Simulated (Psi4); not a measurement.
# H2S (hydrogen sulfide): levels of theory compared

Wanted: a comparison of 4 runs (M06-2X/aug-cc-pVTZ, PBE0/aug-cc-pVTZ, TPSS/aug-cc-pVTZ, revPBE/aug-cc-pVTZ) of H2S (hydrogen sulfide). 

Program for the calculation: Psi4 1.11.

**What is known from experiment.**

For the gas, Raman spectroscopy puts the symmetric stretch ν₁ at 2602 cm⁻¹ at room temperature, in a natural fluid inclusion that also holds CH₄, CO₂ and N₂ [3]. Infrared absorption of H₂S diluted in SF₆ has its characteristic peak at 2625 cm⁻¹ [2]. The first is assigned to ν₁ but lies roughly 10 cm⁻¹ below the value of the isolated molecule, as expected for a dense gas mixture. The second is a maximum within the rotational structure, not a band origin, and does not separate the symmetric from the antisymmetric stretch.

In ice at 10 K, H₂S formed from SO₂ and H atoms absorbs at 2559 cm⁻¹ [1]. A small band at 1860 cm⁻¹ in the deuterium experiment is assigned to the D–S stretch of solid D₂S [1]. Both belong to molecules with neighbours, which lower the stretching frequency, so the gas values suit a free-molecule calculation better. Harmonic S–H frequencies should be expected roughly 4% above the measured fundamentals.

Photofragment excitation of jet-cooled H₂S in argon gives a single rovibronic line, 0₀₀–1₁₀ (upper–lower), at 71877.7 cm⁻¹, and a feature dominated by 1₁₀–0₀₀ at 71916.5 cm⁻¹ [4]. The rotationless band origin lies between them. These lines test energy differences between specific levels, not a vertical excitation energy.

Sources

[1] "Chemical pathways of SO2 with hydrogen atoms on interstellar ice analogues" (2024, arXiv:2411.09129)
[2] "Electrochemical and Infrared Absorption Spectroscopy Detection of SF6 Decomposition Products" (2017, doi:10.3390/s17112627)
[3] "Phase transitions in natural C-O-H-N-S fluid inclusions - implications for gas mixtures and the behavior of solid H2S at low temperatures" (2021, doi:10.1038/s41467-021-27269-6)
[4] "Rotational and nuclear-spin level dependent photodissociation dynamics of H2S" (2021, doi:10.1038/s41467-021-24782-6)

This is context; the session makes no direct comparison.

**1. The molecule**

The species is H2S (3 atoms), meant as a singlet with charge 0. SMILES: `S`. The S1–H3 distance was set to 1.744 Å, away from the relaxed value.

Bond lengths: S1–H2 1.341 Å. A long bond or contact: S1–H3 1.744 Å.

**2. A single-point energy at M06-2X/aug-cc-pVTZ (run 1)**

Contents of h2s.xyz:

```xyz
3
H2S
S      0.822132    -0.149665     0.438938
H      0.424532     1.128635     0.357438
H     -0.593400    -0.717100    -0.406300
```

Contents of h2s_ase.py:

```python
import numpy as np
from ase.calculators.psi4 import Psi4
from ase.io import read

atoms = read('h2s.xyz')
calc = Psi4(atoms=atoms, method='m06-2x', basis='aug-cc-pVTZ', memory='1600MB', num_threads=1, charge=0, multiplicity=1, label='h2s')
calc.psi4.set_options({'puream': True, 'e_convergence': 1e-09, 'd_convergence': 1e-08, 'scf_type': 'pk', 'dft_radial_points': 99, 'dft_spherical_points': 590})
atoms.calc = calc

print(f'energy: {atoms.get_potential_energy():.6f} eV')
```

Command:

```
$ python h2s_ase.py
```

h2s.dat:

```text
[...]
  Running in c1 symmetry.
[...]
  Nuclear repulsion =   11.404936181767495
[...]
  Multiplicity = 1
[...]
  Nalpha       = 9
  Nbeta        = 9
[...]
    Number of basis functions: 96
[...]
   @RKS iter   1:  -399.28730653515339   -2.82800e-01   3.22123e-03 ADIIS/DIIS
[...]
   @RKS iter  10:  -399.34298107139495   -2.67164e-12   1.81165e-09 DIIS
[...]
    Orbital Energies [Eh]
    ---------------------
    Doubly Occupied:
       1A    -89.956682     2A     -8.288559     3A     -6.208204
       4A     -6.206521     5A     -6.202242     6A     -0.804612
       7A     -0.470795     8A     -0.407111     9A     -0.320651
[...]
  @RKS Final Energy:  -399.34298107139495
   => Energetics <=
    Nuclear Repulsion Energy =             11.4049361817674946
    One-Electron Energy =                -573.6971438175671665
    Two-Electron Energy =                 175.4047466506001456
    DFT Exchange-Correlation Energy =     -12.4555200861954631
    Empirical Dispersion Energy =           0.0000000000000000
    VV10 Nonlocal Energy =                  0.0000000000000000
    Total Energy =                       -399.3429810713949450
[...]
 Multipole Moments:
 ------------------------------------------------------------------------------------
     Multipole            Electronic (a.u.)      Nuclear  (a.u.)        Total (a.u.)
 ------------------------------------------------------------------------------------
 L = 1.  Multiply by 2.5417464519 to convert [e a0] to [Debye]
 Dipole X            :          1.2767375           -1.5975327           -0.3207952
 Dipole Y            :         -0.4447806            0.6263361            0.1815555
 Dipole Z            :          0.6586227           -0.8165397           -0.1579170
 Magnitude           :                                                    0.4010109
[...]
```

On the terminal:

```text
energy: -10866.676014 eV
```

It took 16 s on 1 thread of Intel Xeon 6975P-C (Granite Rapids), shared host; peak memory 1 GiB.

**3. A single-point energy at PBE0/aug-cc-pVTZ (run 2)**

Contents of input.in:

```
memory 1600 MB

molecule {
  0 1
  S
  H 1 1.341186
  H 1 1.7436 2 92.29514
  symmetry c1
  no_reorient
  no_com
}

set puream true
set e_convergence 1e-09
set d_convergence 1e-08
set scf_type pk
set dft_radial_points 99
set dft_spherical_points 590

energy_value, wavefunction = energy('pbe0/aug-cc-pVTZ', return_wfn=True)
oeprop(wavefunction, 'DIPOLE', 'MAYER_INDICES', 'LOWDIN_CHARGES', title='PBE0')
```

Command:

```
$ psi4 -i input.in -o input.out -n 1
```

input.out:

```text
[...]
  Running in c1 symmetry.
[...]
  Nuclear repulsion =   11.404934133590217
[...]
  Multiplicity = 1
[...]
  Nalpha       = 9
  Nbeta        = 9
[...]
    Number of basis functions: 96
[...]
   @RKS iter   1:  -399.16376635936047   -2.36025e-01   3.53672e-03 DIIS/ADIIS
[...]
   @RKS iter   9:  -399.22539446159129   -3.67208e-11   8.58893e-09 DIIS
[...]
    Orbital Energies [Eh]
    ---------------------
    Doubly Occupied:
       1A    -89.078348     2A     -8.031894     3A     -5.969930
       4A     -5.966845     5A     -5.960024     6A     -0.740065
       7A     -0.426669     8A     -0.367487     9A     -0.276332
[...]
  @RKS Final Energy:  -399.22539446159129
   => Energetics <=
    Nuclear Repulsion Energy =             11.4049341335902170
    One-Electron Energy =                -573.6544042932764569
    Two-Electron Energy =                 182.7755186234400071
    DFT Exchange-Correlation Energy =     -19.7514429253451134
    Empirical Dispersion Energy =           0.0000000000000000
    VV10 Nonlocal Energy =                  0.0000000000000000
    Total Energy =                       -399.2253944615912928
[...]
 Multipole Moments:
 ------------------------------------------------------------------------------------
     Multipole            Electronic (a.u.)      Nuclear  (a.u.)        Total (a.u.)
 ------------------------------------------------------------------------------------
 L = 1.  Multiply by 2.5417464519 to convert [e a0] to [Debye]
 Dipole X            :          1.2456978           -1.5350363           -0.2893386
 Dipole Y            :          0.8372781           -1.1201827           -0.2829046
 Dipole Z            :          0.0000000            0.0000000            0.0000000
 Magnitude           :                                                    0.4046626
[...]
```

It took 11 s on 1 thread of Intel Xeon 6975P-C (Granite Rapids), shared host; peak memory 1 GiB.

Run 3 isn't shown in full; the table further down has it.

**4. Energy and gradient at revPBE/aug-cc-pVTZ (run 4)**

h2s.xyz is that of step 2.

Contents of h2s.py:

```python
import psi4

psi4.set_memory('1600 MB')
psi4.set_num_threads(1)
psi4.core.set_output_file('psi4.out', False)

with open('h2s.xyz') as f:
    atoms = ''.join(f.readlines()[2:])
mol = psi4.geometry('0 1\n' + atoms + 'symmetry c1\nno_reorient\nno_com')

psi4.set_options({
    'puream': True,
    'e_convergence': 1e-09,
    'd_convergence': 1e-08,
    'scf_type': 'pk',
    'dft_radial_points': 99,
    'dft_spherical_points': 590,
})

e, wfn = psi4.gradient('revpbe/aug-cc-pVTZ', return_wfn=True)
psi4.oeprop(wfn, 'DIPOLE', 'MAYER_INDICES', 'WIBERG_LOWDIN_INDICES', title='REVPBE')
print('gradient / Eh bohr^-1')
print(e.np.round(6))
print(f'energy = {wfn.energy():.10f} Eh')
```

Command:

```
$ python h2s.py
```

psi4.out:

```text
[...]
  Running in c1 symmetry.
[...]
  Nuclear repulsion =   11.404936181767495
[...]
  Multiplicity = 1
[...]
  Nalpha       = 9
  Nbeta        = 9
[...]
    Number of basis functions: 96
[...]
   @RKS iter   1:  -399.22443913983568   -1.72458e-01   4.03507e-03 DIIS/ADIIS
[...]
   @RKS iter  10:  -399.30124354046131   -8.46967e-12   6.21431e-09 DIIS
[...]
    Orbital Energies [Eh]
    ---------------------
    Doubly Occupied:
       1A    -88.124318     2A     -7.707246     3A     -5.726141
       4A     -5.722246     5A     -5.713681     6A     -0.657505
       7A     -0.375846     8A     -0.322813     9A     -0.228771
[...]
  @RKS Final Energy:  -399.30124354046131
   => Energetics <=
    Nuclear Repulsion Energy =             11.4049361817674946
    One-Electron Energy =                -573.5905385879786991
    Two-Electron Energy =                 189.0990330272529150
    DFT Exchange-Correlation Energy =     -26.2146741615030550
    Empirical Dispersion Energy =           0.0000000000000000
    VV10 Nonlocal Energy =                  0.0000000000000000
    Total Energy =                       -399.3012435404613143
[...]
  -Total Gradient:
     Atom            X                  Y                   Z
    ------   -----------------  -----------------  -----------------
       1        0.055393355470     0.032717147121     0.034216306864
       2        0.004263877422    -0.006886386249     0.001613856689
       3       -0.059657321870    -0.025830676898    -0.035830203706
[...]
```

Standard output:

```text
gradient / Eh bohr^-1
[[ 0.055393  0.032717  0.034216]
 [ 0.004264 -0.006886  0.001614]
 [-0.059657 -0.025831 -0.03583 ]]
energy = -399.3012435405 Eh
```

It took 18 s on 1 thread of Intel Xeon 6975P-C (Granite Rapids), shared host; peak memory 1 GiB.

**5. All runs side by side**

| run | level | properties | task | energy (Eh) | dipole moment (D) | HOMO energy (eV) | LUMO energy (eV) | wall time |
| --- | --- | --- | --- | --- | --- | --- | --- | --- |
| 1 | M06-2X/aug-cc-pVTZ | – | energy | -399.342981 | 1.02 | -8.73 | -1.07 | 16 s |
| 2 | PBE0/aug-cc-pVTZ | (dipole, mayer, lowdin) | energy | -399.225394 | 1.03 | -7.52 | -1.86 | 11 s |
| 3 | TPSS/aug-cc-pVTZ | – | energy | -399.395837 | 0.96 | -6.36 | -2.64 | 20 s |
| 4 | revPBE/aug-cc-pVTZ | (dipole, mayer, wiberg) | gradient | -399.301244 | 0.95 | -6.23 | -2.77 | 18 s |

**6. What came out**

| quantity | value |
| --- | --- |
| run 4: total energy | -399.30124 Eh |
| run 4: dipole moment | 0.95 D |
| run 4: HOMO energy | -6.23 eV |
| run 4: LUMO energy | -2.77 eV |
| run 4: HOMO–LUMO gap | 3.45 eV |
| run 4: largest force on an atom | 3.817 eV/Å |

In words: The dipole moment (its size) runs from 0.95 D (revPBE/aug-cc-pVTZ) to 1.03 D (PBE0/aug-cc-pVTZ). The HOMO–LUMO gap runs from 3.45 eV (revPBE/aug-cc-pVTZ) to 7.65 eV (M06-2X/aug-cc-pVTZ). Totals of different functionals can't be ranked against each other. All runs together took 65 s, the longest 20 s.
